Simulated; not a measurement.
For rutile GeO2, PBEsol (plane waves, PAW) gives:

* **equilibrium lattice constant a**: 4.428 Å
* **lattice parameter c**: 2.884 Å

**Question.** What does r²SCAN+rVV10 (plane waves, PAW) give for the same quantities?

**Answer.** 
- lattice constant a: 4.398 Å (decreases by 0.7 %)
- lattice parameter c: 2.869 Å (falls by 0.5 %)

For comparison: lattice constant a 4.397 Å (measured, temperature not stated, not corrected to a static lattice; as tabulated in Saito and Ono (2011), arXiv:1008.4998); lattice parameter c 2.862 Å (measured, room temperature, not corrected to a static lattice; as tabulated in Hiroi (2015), arXiv:1503.02262).

Changes are worked out from the printed values.

Unless a cell is named, each level is at its own relaxed cell (PBEsol 9.42, r²SCAN+rVV10 9.25 Å³/atom).

The program's density-functional and Hartree–Fock values are scalar-relativistic unless marked +SOC, with PAW data made under PBE.

The program is a quantum-chemistry and plane-wave code.
